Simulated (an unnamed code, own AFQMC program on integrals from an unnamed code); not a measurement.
# Si2H2 (singlet): quantum Monte Carlo beside coupled cluster at scale of all distances = 2.399, cc-pVDZ, part 2 of 3

unnamed code, Gaussian basis, and an in-house AFQMC program on its integrals; all values are calculated; cc-pVDZ, frozen cores. Earlier steps stand in the parts before.

**11. CCSDT(Q) on UHF**

Contents of in.yaml:

```yaml
crystal:
  periodic: [false, false, false]
  atoms:
    - {symbol: Si, position_ang: [0.000000, 0.153762, 2.411923]}
    - {symbol: Si, position_ang: [0.000000, -0.011136, -2.626519]}
    - {symbol: H, position_ang: [0.000000, -0.916027, 5.830079]}
    - {symbol: H, position_ang: [0.000000, -3.058128, 0.149460]}
basis:
  gaussian: {orbitals: cc-pVDZ}
magnetization: {spin_polarized: true, initial_magnetization: 0}
correlation: {method: ccsdt_q, electrons: outside_noble_gas}
```

Started as:

```console
dft run in.yaml --threads 1 --pin off --events-out ev --progress --plain --max-ram 1382MiB
```

What it wrote:

```text
Functional definition: HF
  name "HF"
  cite "Fock, Z. Phys. 61, 126 (1930) doi:10.1007/BF01340294"
  parent pbe
  exchange = exact_x
  correlation = 0
790 factors; integrals over basis functions are off by at most 1.7e-7 eV
mean field evaluation 1: about -15733.5896 eV, gradient 1.3e1 eV
mean field evaluation 2: about -15733.6107 eV, gradient 1.3e1 eV
mean field evaluation 4: about -15738.8010 eV, gradient 3.5e0 eV
mean field evaluation 8: about -15739.3481 eV, gradient 4.7e-1 eV
mean field evaluation 16: about -15739.3822 eV, gradient 1.0e-4 eV
mean field evaluation 32: about -15746.8635 eV, gradient 4.0e-2 eV
mean field evaluation 64: about -15746.5381 eV, gradient 1.2e-1 eV
mean field evaluation 96: about -15746.8877 eV, gradient 1.8e-2 eV
mean field evaluation 128: about -15747.2277 eV, gradient 7.8e-2 eV
mean field evaluation 160: about -15747.2163 eV, gradient 1.2e-1 eV
mean field evaluation 192: about -15739.3780 eV, gradient 5.2e-2 eV
mean field evaluation 224: about -15747.2224 eV, gradient 5.8e-2 eV
mean field evaluation 256: about -15747.2233 eV, gradient 1.8e-2 eV
mean field evaluation 288: about -15747.2104 eV, gradient 1.0e-1 eV
mean field evaluation 320: about -15745.6316 eV, gradient 8.8e0 eV
mean field evaluation 352: about -15747.2304 eV, gradient 2.5e-2 eV
mean field evaluation 384: about -15747.2315 eV, gradient 9.3e-2 eV
mean field evaluation 416: about -15747.1998 eV, gradient 6.7e-1 eV
mean field evaluation 448: about -15746.4496 eV, gradient 4.2e-1 eV
mean field evaluation 480: about -15747.1873 eV, gradient 3.7e-2 eV
mean field evaluation 512: about -15747.2250 eV, gradient 1.5e-2 eV
mean field evaluation 544: about -15747.2308 eV, gradient 7.0e-2 eV
mean field evaluation 576: about -15742.0135 eV, gradient 1.1e1 eV
mean field evaluation 608: about -15745.6181 eV, gradient 5.8e0 eV
mean field evaluation 640: about -15746.8695 eV, gradient 6.1e-2 eV
mean field evaluation 672: about -15746.8818 eV, gradient 1.2e-2 eV
mean field evaluation 704: about -15746.3610 eV, gradient 6.1e0 eV
mean field evaluation 736: about -15744.8263 eV, gradient 7.5e0 eV
mean field evaluation 768: about -15747.2299 eV, gradient 4.6e-1 eV
mean field evaluation 800: about -15747.2075 eV, gradient 9.7e-2 eV
mean field evaluation 832: about -15747.2242 eV, gradient 1.3e-2 eV
mean field evaluation 864: about -15747.2056 eV, gradient 1.4e-2 eV
mean field evaluation 896: about -15747.1850 eV, gradient 1.6e-1 eV
mean field evaluation 928: about -15747.2129 eV, gradient 1.1e-1 eV
mean field evaluation 960: about -15747.1945 eV, gradient 2.2e-4 eV
mean field evaluation 992: about -15747.1862 eV, gradient 2.2e-3 eV
mean field evaluation 1024: about -15746.8805 eV, gradient 3.3e-2 eV
mean field evaluation 1056: about -15746.8616 eV, gradient 1.3e-2 eV
mean field evaluation 1088: about -15746.8631 eV, gradient 8.8e-2 eV
mean field evaluation 1120: about -15746.8839 eV, gradient 7.6e-3 eV
mean field evaluation 1152: about -15746.8614 eV, gradient 1.4e-2 eV
mean field evaluation 1184: about -15746.8604 eV, gradient 8.5e-2 eV
mean field evaluation 1216: about -15746.8103 eV, gradient 2.0e-2 eV
mean field evaluation 1248: about -15746.5487 eV, gradient 3.6e-1 eV
mean field evaluation 1280: about -15746.5141 eV, gradient 3.3e-1 eV
mean field evaluation 1312: about -15746.5102 eV, gradient 9.6e-1 eV
mean field evaluation 1344: about -15746.3890 eV, gradient 2.9e0 eV
mean field evaluation 1376: about -15746.4596 eV, gradient 2.2e-2 eV
mean field evaluation 1408: about -15746.4826 eV, gradient 2.2e-2 eV
mean field evaluation 1440: about -15746.5174 eV, gradient 2.6e-2 eV
mean field evaluation 1472: about -15746.4604 eV, gradient 2.0e-4 eV
mean field evaluation 1504: about -15746.5195 eV, gradient 2.9e-2 eV
mean field evaluation 1536: about -15746.5279 eV, gradient 1.7e-4 eV
mean field evaluation 1568: about -15746.4423 eV, gradient 9.0e-3 eV
mean field evaluation 1600: about -15746.5220 eV, gradient 6.9e-1 eV
mean field evaluation 1632: about -15746.5197 eV, gradient 2.8e-2 eV
mean field evaluation 1664: about -15746.2147 eV, gradient 3.7e0 eV
mean field evaluation 1696: about -15746.5500 eV, gradient 1.5e-2 eV
mean field evaluation 1728: about -15746.4922 eV, gradient 1.1e0 eV
mean field evaluation 1760: about -15746.4844 eV, gradient 4.2e-4 eV
mean field evaluation 1792: about -15746.1083 eV, gradient 4.5e0 eV
mean field evaluation 1824: about -15745.5204 eV, gradient 5.1e-2 eV
mean field evaluation 1856: about -15745.4929 eV, gradient 1.2e0 eV
mean field evaluation 1888: about -15745.5184 eV, gradient 1.3e-1 eV
mean field evaluation 1920: about -15745.5193 eV, gradient 1.7e-2 eV
mean field evaluation 1952: about -15745.5275 eV, gradient 1.7e-1 eV
mean field evaluation 1984: about -15745.4331 eV, gradient 1.4e0 eV
mean field evaluation 2016: about -15742.6227 eV, gradient 9.1e0 eV
mean field evaluation 2048: about -15746.0681 eV, gradient 8.1e0 eV
mean field evaluation 2080: about -15744.6355 eV, gradient 9.5e0 eV
mean field evaluation 2112: about -15745.6903 eV, gradient 6.8e0 eV
mean field evaluation 2144: about -15743.7563 eV, gradient 1.1e1 eV
mean field evaluation 2176: about -15745.1906 eV, gradient 4.8e0 eV
mean field evaluation 2208: about -15747.1587 eV, gradient 2.5e-1 eV
mean field evaluation 2240: about -15746.5023 eV, gradient 1.7e-1 eV
mean field -15747.23367624 eV, -578.7001637434 hartree, gradient 4.9e-10 eV, S^2 2.992789; 52 other end points of the search recorded, 0 dependent functions left out
determinant -15747.23367624 eV, -578.7001637434 hartree, with singles and doubles -15750.74365214 eV, -578.8291529788 hartree
determinant -15747.22508512 eV, -578.6998480256 hartree, with singles and doubles -15750.73701595 eV, -578.8289091032 hartree
determinant -15747.22331547 eV, -578.6997829922 hartree, with singles and doubles -15750.72362580 eV, -578.8284170243 hartree
determinant -15747.21010036 eV, -578.6992973460 hartree, with singles and doubles -15750.71980497 eV, -578.8282766112 hartree
determinant -15747.20618968 eV, -578.6991536312 hartree, with singles and doubles -15750.71806459 eV, -578.8282126534 hartree
determinant -15747.19453015 eV, -578.6987251511 hartree, with singles and doubles -15750.70757260 eV, -578.8278270800 hartree
determinant -15747.19191399 eV, -578.6986290092 hartree, with singles and doubles -15750.70765411 eV, -578.8278300756 hartree
determinant -15747.18622565 eV, -578.6984199663 hartree, with singles and doubles -15750.68610619 eV, -578.8270382039 hartree
determinant -15747.15586115 eV, -578.6973040916 hartree, with singles and doubles -15750.65783055 eV, -578.8259990933 hartree
determinant -15747.14830573 eV, -578.6970264351 hartree, with singles and doubles -15750.64825837 eV, -578.8256473224 hartree
determinant -15746.89753204 eV, -578.6878106721 hartree, with singles and doubles -15750.38079574 eV, -578.8158182519 hartree
determinant -15746.88958140 eV, -578.6875184912 hartree, with singles and doubles -15750.37941489 eV, -578.8157675066 hartree
determinant -15746.88396932 eV, -578.6873122512 hartree, with singles and doubles -15750.37095236 eV, -578.8154565142 hartree
determinant -15746.87654193 eV, -578.6870392995 hartree, with singles and doubles -15750.35726396 eV, -578.8149534748 hartree
determinant -15746.87272335 eV, -578.6868989695 hartree, with singles and doubles -15750.35937952 eV, -578.8150312203 hartree
determinant -15746.80646471 eV, -578.6844640095 hartree, with singles and doubles -15750.28804730 eV, -578.8124098094 hartree
determinant -15746.54999650 eV, -578.6750389763 hartree, with singles and doubles -15750.01905431 eV, -578.8025244997 hartree
determinant -15746.54470548 eV, -578.6748445352 hartree, with singles and doubles -15750.01915307 eV, -578.8025281290 hartree
determinant -15746.53932843 eV, -578.6746469323 hartree, with singles and doubles -15750.00858348 eV, -578.8021397036 hartree
determinant -15746.53424375 eV, -578.6744600734 hartree, with singles and doubles -15750.01122742 eV, -578.8022368667 hartree
determinant -15746.52788997 eV, -578.6742265766 hartree, with singles and doubles -15750.00341931 eV, -578.8019499239 hartree
determinant -15746.52429119 eV, -578.6740943237 hartree, with singles and doubles -15749.98843979 eV, -578.8013994367 hartree
determinant -15746.52333622 eV, -578.6740592292 hartree, with singles and doubles -15749.99797130 eV, -578.8017497130 hartree
determinant -15746.52275420 eV, -578.6740378405 hartree, with singles and doubles -15749.99231179 eV, -578.8015417300 hartree
determinant -15746.52224528 eV, -578.6740191380 hartree, with singles and doubles -15749.99134007 eV, -578.8015060201 hartree
determinant -15746.52079836 eV, -578.6739659646 hartree, with singles and doubles -15750.00126871 eV, -578.8018708908 hartree
determinant -15746.49514902 eV, -578.6730233688 hartree, with singles and doubles -15749.97569096 eV, -578.8009309257 hartree
determinant -15746.48835408 eV, -578.6727736593 hartree, with singles and doubles -15749.95793811 eV, -578.8002785205 hartree
determinant -15746.48435836 eV, -578.6726268191 hartree, with singles and doubles -15749.96021804 eV, -578.8003623064 hartree
determinant -15746.48288131 eV, -578.6725725388 hartree, with singles and doubles -15749.95470364 eV, -578.8001596562 hartree
determinant -15746.46040238 eV, -578.6717464534 hartree, with singles and doubles -15749.93659970 eV, -578.7994943484 hartree
determinant -15746.45256917 eV, -578.6714585883 hartree, with singles and doubles -15749.92800620 eV, -578.7991785434 hartree
determinant -15746.44261594 eV, -578.6710928136 hartree, with singles and doubles -15749.91824475 eV, -578.7988198165 hartree
determinant -15745.53665054 eV, -578.6377991993 hartree, with singles and doubles -15749.60119046 eV, -578.7871682863 hartree
determinant -15745.50522869 eV, -578.6366444675 hartree, with singles and doubles -15749.59285446 eV, -578.7868619439 hartree
determinant -15744.60491803 eV, -578.6035586610 hartree, with singles and doubles -15749.34853588 eV, -578.7778834019 hartree
determinant -15747.23367624 eV, -578.7001637434 hartree, with singles and doubles -15750.74661986 eV, -578.8292620404 hartree
determinant -15747.22508512 eV, -578.6998480256 hartree, with singles and doubles -15750.74012818 eV, -578.8290234754 hartree
determinant -15747.22331547 eV, -578.6997829922 hartree, with singles and doubles -15750.72397407 eV, -578.8284298229 hartree
determinant -15747.21010036 eV, -578.6992973460 hartree, with singles and doubles -15750.72280015 eV, -578.8283866822 hartree
determinant -15747.20618968 eV, -578.6991536312 hartree, with singles and doubles -15750.72084371 eV, -578.8283147842 hartree
determinant -15747.19453015 eV, -578.6987251511 hartree, with singles and doubles -15750.71176273 eV, -578.8279810645 hartree
determinant -15747.19191399 eV, -578.6986290092 hartree, with singles and doubles -15750.71071635 eV, -578.8279426108 hartree
determinant -15747.18622565 eV, -578.6984199663 hartree, with singles and doubles -15750.68532941 eV, -578.8270096579 hartree
determinant -15747.15586115 eV, -578.6973040916 hartree, with singles and doubles -15750.65800863 eV, -578.8260056377 hartree
determinant -15747.14830573 eV, -578.6970264351 hartree, with singles and doubles -15750.64818163 eV, -578.8256445023 hartree
determinant -15746.89753204 eV, -578.6878106721 hartree, with singles and doubles -15750.40387033 eV, -578.8166662275 hartree
determinant -15746.88958140 eV, -578.6875184912 hartree, with singles and doubles -15750.40116117 eV, -578.8165666678 hartree
determinant -15746.88396932 eV, -578.6873122512 hartree, with singles and doubles -15750.39240502 eV, -578.8162448851 hartree
determinant -15746.87654193 eV, -578.6870392995 hartree, with singles and doubles -15750.37966705 eV, -578.8157767732 hartree
determinant -15746.87272335 eV, -578.6868989695 hartree, with singles and doubles -15750.38037893 eV, -578.8158029344 hartree
determinant -15746.80646471 eV, -578.6844640095 hartree, with singles and doubles -15750.31029849 eV, -578.8132275256 hartree
determinant -15739.38219881 eV, -578.4116272700 hartree, with singles and doubles -15748.01854169 eV, -578.7290070166 hartree
10 core orbitals not correlated: weight in the atoms' cores, before any rotation towards them, 1.000 or more for the frozen orbitals, at most 0.000 for the correlated occupied ones
reference -15747.23367624 eV, -578.7001637434 hartree; 5, 5 occupied and 31, 31 virtual orbitals, 790 factors
second order -2.46802452 eV of doubles, -0.00000000 eV of singles
cycle   1  -3.17391881 eV  change   -7.1e-1 eV  update   8.1e-2
cycle   2  -3.55154637 eV  change   -3.8e-1 eV  update   3.5e-2
cycle   3  -3.58691081 eV  change   -3.5e-2 eV  update   8.6e-3
cycle   4  -3.58967934 eV  change   -2.8e-3 eV  update   3.5e-3
cycle   5  -3.58833363 eV  change    1.3e-3 eV  update   2.9e-3
cycle   6  -3.58769323 eV  change    6.4e-4 eV  update   2.6e-3
cycle   7  -3.58897818 eV  change   -1.3e-3 eV  update   2.5e-3
cycle   8  -3.59200920 eV  change   -3.0e-3 eV  update   2.3e-3
cycle   9  -3.59227874 eV  change   -2.7e-4 eV  update   2.2e-3
cycle  10  -3.59327280 eV  change   -9.9e-4 eV  update   2.2e-3
cycle  11  -3.59415478 eV  change   -8.8e-4 eV  update   2.5e-3
cycle  12  -3.59489593 eV  change   -7.4e-4 eV  update   2.5e-3
cycle  13  -3.59620068 eV  change   -1.3e-3 eV  update   2.6e-3
cycle  14  -3.59719250 eV  change   -9.9e-4 eV  update   2.1e-3
cycle  15  -3.59791852 eV  change   -7.3e-4 eV  update   1.8e-3
cycle  16  -3.59880280 eV  change   -8.8e-4 eV  update   1.8e-3
cycle  17  -3.60102794 eV  change   -2.2e-3 eV  update   2.2e-3
cycle  18  -3.60539331 eV  change   -4.4e-3 eV  update   4.1e-3
cycle  19  -3.60847071 eV  change   -3.1e-3 eV  update   4.1e-3
cycle  20  -3.61104506 eV  change   -2.6e-3 eV  update   8.6e-3
cycle  21  -3.61265457 eV  change   -1.6e-3 eV  update   5.0e-3
cycle  22  -3.61332765 eV  change   -6.7e-4 eV  update   1.3e-3
cycle  23  -3.61376964 eV  change   -4.4e-4 eV  update   1.7e-3
cycle  24  -3.61439054 eV  change   -6.2e-4 eV  update   2.6e-3
cycle  25  -3.61514000 eV  change   -7.5e-4 eV  update   2.6e-3
cycle  26  -3.61575003 eV  change   -6.1e-4 eV  update   1.9e-3
cycle  27  -3.61656251 eV  change   -8.1e-4 eV  update   1.7e-3
cycle  28  -3.61721297 eV  change   -6.5e-4 eV  update   8.5e-4
cycle  29  -3.61739794 eV  change   -1.8e-4 eV  update   1.0e-3
cycle  30  -3.61759103 eV  change   -1.9e-4 eV  update   1.6e-3
cycle  31  -3.61788971 eV  change   -3.0e-4 eV  update   3.0e-3
cycle  32  -3.61820975 eV  change   -3.2e-4 eV  update   3.4e-3
cycle  33  -3.61866659 eV  change   -4.6e-4 eV  update   1.8e-3
cycle  34  -3.61910384 eV  change   -4.4e-4 eV  update   8.3e-4
cycle  35  -3.61935993 eV  change   -2.6e-4 eV  update   1.4e-3
cycle  36  -3.61943512 eV  change   -7.5e-5 eV  update   1.5e-3
cycle  37  -3.61945431 eV  change   -1.9e-5 eV  update   1.0e-3
cycle  38  -3.61950257 eV  change   -4.8e-5 eV  update   5.6e-4
cycle  39  -3.61959429 eV  change   -9.2e-5 eV  update   4.4e-4
cycle  40  -3.61976782 eV  change   -1.7e-4 eV  update   4.2e-4
cycle  41  -3.62000262 eV  change   -2.3e-4 eV  update   6.3e-4
cycle  42  -3.62017730 eV  change   -1.7e-4 eV  update   1.2e-3
cycle  43  -3.62034950 eV  change   -1.7e-4 eV  update   1.0e-3
cycle  44  -3.62049668 eV  change   -1.5e-4 eV  update   4.0e-4
cycle  45  -3.62062432 eV  change   -1.3e-4 eV  update   8.1e-4
cycle  46  -3.62078579 eV  change   -1.6e-4 eV  update   1.2e-3
cycle  47  -3.62099619 eV  change   -2.1e-4 eV  update   9.8e-4
cycle  48  -3.62124873 eV  change   -2.5e-4 eV  update   5.9e-4
cycle  49  -3.62153122 eV  change   -2.8e-4 eV  update   3.8e-4
cycle  50  -3.62180982 eV  change   -2.8e-4 eV  update   4.2e-4
cycle  51  -3.62206228 eV  change   -2.5e-4 eV  update   3.6e-4
cycle  52  -3.62223846 eV  change   -1.8e-4 eV  update   6.0e-4
cycle  53  -3.62238731 eV  change   -1.5e-4 eV  update   6.9e-4
cycle  54  -3.62254127 eV  change   -1.5e-4 eV  update   3.3e-4
cycle  55  -3.62270314 eV  change   -1.6e-4 eV  update   7.2e-4
cycle  56  -3.62285653 eV  change   -1.5e-4 eV  update   8.4e-4
cycle  57  -3.62298858 eV  change   -1.3e-4 eV  update   5.4e-4
cycle  58  -3.62312464 eV  change   -1.4e-4 eV  update   3.2e-4
cycle  59  -3.62325074 eV  change   -1.3e-4 eV  update   2.5e-4
cycle  60  -3.62333904 eV  change   -8.8e-5 eV  update   2.6e-4
cycle  61  -3.62342003 eV  change   -8.1e-5 eV  update   2.4e-4
cycle  62  -3.62350463 eV  change   -8.5e-5 eV  update   2.6e-4
cycle  63  -3.62360098 eV  change   -9.6e-5 eV  update   3.4e-4
cycle  64  -3.62369880 eV  change   -9.8e-5 eV  update   3.0e-4
cycle  65  -3.62379765 eV  change   -9.9e-5 eV  update   5.5e-4
cycle  66  -3.62388127 eV  change   -8.4e-5 eV  update   6.0e-4
cycle  67  -3.62395932 eV  change   -7.8e-5 eV  update   3.8e-4
cycle  68  -3.62402947 eV  change   -7.0e-5 eV  update   2.6e-4
cycle  69  -3.62408482 eV  change   -5.5e-5 eV  update   2.4e-4
cycle  70  -3.62412809 eV  change   -4.3e-5 eV  update   2.4e-4
cycle  71  -3.62417437 eV  change   -4.6e-5 eV  update   2.0e-4
cycle  72  -3.62422388 eV  change   -5.0e-5 eV  update   2.0e-4
cycle  73  -3.62427327 eV  change   -4.9e-5 eV  update   2.1e-4
cycle  74  -3.62432252 eV  change   -4.9e-5 eV  update   3.5e-4
cycle  75  -3.62436610 eV  change   -4.4e-5 eV  update   5.7e-4
cycle  76  -3.62439188 eV  change   -2.6e-5 eV  update   5.3e-4
cycle  77  -3.62440506 eV  change   -1.3e-5 eV  update   3.1e-4
cycle  78  -3.62441030 eV  change   -5.2e-6 eV  update   1.6e-4
cycle  79  -3.62440983 eV  change    4.7e-7 eV  update   1.9e-4
cycle  80  -3.62440857 eV  change    1.3e-6 eV  update   2.1e-4
cycle  81  -3.62440566 eV  change    2.9e-6 eV  update   2.2e-4
cycle  82  -3.62439998 eV  change    5.7e-6 eV  update   2.0e-4
cycle  83  -3.62439270 eV  change    7.3e-6 eV  update   1.8e-4
cycle  84  -3.62438402 eV  change    8.7e-6 eV  update   3.0e-4
cycle  85  -3.62437138 eV  change    1.3e-5 eV  update   3.7e-4
cycle  86  -3.62435667 eV  change    1.5e-5 eV  update   2.8e-4
cycle  87  -3.62433996 eV  change    1.7e-5 eV  update   1.8e-4
cycle  88  -3.62432298 eV  change    1.7e-5 eV  update   1.2e-4
cycle  89  -3.62430867 eV  change    1.4e-5 eV  update   1.0e-4
cycle  90  -3.62429602 eV  change    1.3e-5 eV  update   8.2e-5
cycle  91  -3.62428200 eV  change    1.4e-5 eV  update   9.6e-5
cycle  92  -3.62426356 eV  change    1.8e-5 eV  update   1.3e-4
cycle  93  -3.62424071 eV  change    2.3e-5 eV  update   1.6e-4
cycle  94  -3.62421648 eV  change    2.4e-5 eV  update   1.9e-4
cycle  95  -3.62418853 eV  change    2.8e-5 eV  update   2.2e-4
cycle  96  -3.62416238 eV  change    2.6e-5 eV  update   1.6e-4
cycle  97  -3.62413793 eV  change    2.4e-5 eV  update   1.1e-4
cycle  98  -3.62411361 eV  change    2.4e-5 eV  update   9.3e-5
cycle  99  -3.62409018 eV  change    2.3e-5 eV  update   1.2e-4
cycle 100  -3.62406562 eV  change    2.5e-5 eV  update   9.6e-5
cycle 101  -3.62403855 eV  change    2.7e-5 eV  update   6.1e-5
cycle 102  -3.62401152 eV  change    2.7e-5 eV  update   1.3e-4
cycle 103  -3.62398547 eV  change    2.6e-5 eV  update   1.6e-4
cycle 104  -3.62396145 eV  change    2.4e-5 eV  update   1.6e-4
cycle 105  -3.62393530 eV  change    2.6e-5 eV  update   1.5e-4
cycle 106  -3.62390923 eV  change    2.6e-5 eV  update   9.8e-5
cycle 107  -3.62388048 eV  change    2.9e-5 eV  update   7.4e-5
cycle 108  -3.62385290 eV  change    2.8e-5 eV  update   6.6e-5
cycle 109  -3.62382944 eV  change    2.3e-5 eV  update   1.0e-4
cycle 110  -3.62380484 eV  change    2.5e-5 eV  update   1.2e-4
cycle 111  -3.62378039 eV  change    2.4e-5 eV  update   8.4e-5
cycle 112  -3.62375307 eV  change    2.7e-5 eV  update   8.4e-5
```

Wall time 3.5 min (1 thread of Intel Xeon Platinum 8175M at 2.50GHz (Skylake/Cascade Lake), shared host).

The run was cut at its time limit; it gives no energy for the table.

(Continued in part 3 of 3.)
